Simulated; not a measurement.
Property card for ScZn

Level of theory: DFT PBEsol, scalar-relativistic, plane waves, PAW.

Plane waves to 420 eV, a k mesh through Γ of 12×12×12 on the computed 2-atom cell and Gaussian smearing (0.10 eV); no spin polarisation.

The structure is relaxed at this level of theory with its symmetry kept. Whether it is the stable form of this composition wasn't checked.

```cif
data_structure
_symmetry_space_group_name_H-M 'Pm-3m'
_symmetry_Int_Tables_number 221
_cell_length_a 3.3016
_cell_length_b 3.3016
_cell_length_c 3.3016
_cell_angle_alpha 90.000
_cell_angle_beta 90.000
_cell_angle_gamma 90.000
_cell_volume 35.99
loop_
_atom_site_label
_atom_site_type_symbol
_atom_site_symmetry_multiplicity
_atom_site_Wyckoff_symbol
_atom_site_fract_x
_atom_site_fract_y
_atom_site_fract_z
_atom_site_occupancy
Sc1 Sc 1 a 0.00000 0.00000 0.00000 1
Zn1 Zn 1 b 0.50000 0.50000 0.50000 1
```

Problem. Formation energy from the elements' standard states (uncorrected)?

Solution. -0.386 eV/atom.

Problem. Density of states at the Fermi level?

Solution. 1.75 states/eV per cell.

Problem. Löwdin character within 0.5 eV of the Fermi level?

Solution. Sc 3d 80 %, unprojected 16 %.

Problem. Bulk modulus?

Solution. 83 GPa.

Problem. Its pressure derivative?

Solution. 4.2.

Problem. Bader charges (e)?

Solution. Sc (1 in the cell) 1.30, Zn (1 in the cell) -1.30.

Time and hardware: 8 of the runs behind this (inputs of 2 atoms) needed 0.83 to 18 s of wall time each (median 3.1 s), on 1 to 4 threads of Arm Neoverse V1 or Intel Xeon Platinum 8375C (Ice Lake), where recorded. Among them: PBEsol single point (5 runs), 2.8 to 18 s each on one thread; PBEsol cell relaxation, 7.8 s on 4 threads. Each time covers all that its run computed. Some hosts were shared with other jobs. The program was a development build.
